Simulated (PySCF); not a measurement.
**How good is the calculation?**

Geometry (Å), atoms numbered from 1 in this order:
```xyz
15

C     1.931    0.580   -0.285
O     0.963   -0.412   -0.400
C    -0.230   -0.179    0.315
C    -0.944   -1.512    0.411
C    -1.092    0.888   -0.345
H     2.830    0.233   -0.814
H     2.204    0.772    0.773
H     1.624    1.544   -0.734
H     0.030    0.161    1.341
H    -1.185   -1.882   -0.598
H    -1.879   -1.420    0.982
H    -0.300   -2.256    0.901
H    -0.573    1.857   -0.405
H    -1.359    0.578   -1.367
H    -2.020    1.046    0.224
```

The experiment to reproduce: δ ¹⁷O O2 -2.0 ppm (measured; liquid, neat; K. Matsuzaki, S. Hayashi, W. Nakanishi, RSC Adv. 2024, ESI (observed values from its refs S1-S5)).
δ ¹³C C3 72.6; C1 54.9; C4/C5 21.4 ppm (measured; solution, not stated per compound (mostly CDCl3 or CCl4); Pretsch, Buehlmann, Badertscher, Structure Determination of Organic Compounds, 4th ed. (2009)).
δ ¹³C C1 54.9 ppm (measured; unspecified (compiled from literature); RSC Adv. 2025, Origin of 13C NMR chemical shifts elucidated based on molecular orbital theory (ESI)).

One computed conformer, no relativistic terms, no solvent model, equivalent nuclei averaged. NMR shieldings at PBE0/pcSseg-1/GIAO; geometry from PBE0-D3(BJ)/def2-SVP; PySCF.

(1) How close does the calculation come?

(2) How far are the unscaled ¹³C shifts from the references?

Answers

(1) 
Reference values: measured (liquid, neat; K. Matsuzaki, S. Hayashi, W. Nakanishi, RSC Adv. 2024, ESI (observed values from its refs S1-S5)).
| atoms | quantity | reference | computed | computed, scaled |
| --- | --- | --- | --- | --- |
| O2 | δ ¹⁷O vs H2O | -2.0 | – | 9.0 |

Reference values: measured (solution, not stated per compound (mostly CDCl3 or CCl4); Pretsch, Buehlmann, Badertscher, Structure Determination of Organic Compounds, 4th ed. (2009)).
```csv
atoms,quantity,reference,computed,"computed, scaled"
C3,δ ¹³C,72.6,73.6,70.8
C1,δ ¹³C,54.9,56.2,53.9
C4/C5,δ ¹³C,21.4,22.1,20.8
```

Reference values: measured (unspecified (compiled from literature); RSC Adv. 2025, Origin of 13C NMR chemical shifts elucidated based on molecular orbital theory (ESI)).
```
atoms  quantity  reference  computed  computed, scaled
   C1     δ ¹³C       54.9      56.2              53.9
```

Computed shifts are σ(ref) − σ with the named reference compound (TMS for H and C) calculated as an isolated molecule at the same level. The measured values may be among those fitted. Scaled to experiment by linear calibration (H and C: mostly CDCl3 data, vs TMS): ¹³C (scatter 2.0 ppm rms, 2.2 ppm with the 3 outliers that the fit left out); ¹⁷O (scatter 11.6 ppm rms vs liquid water, solution or neat liquid). Occasional misses reach two or three times the rms, and more in compound classes unlike the fitted ones.

(2) Mean signed difference +1.08 ppm, mean absolute 1.08 ppm over 4 comparisons; the largest is +1.3 ppm at C1 (methyl carbon bonded to O).

Run time: the PBE0/pcSseg-1 NMR shielding run behind this (15 atoms in its input) took 9.7 s of wall time on one thread (processor not recorded).
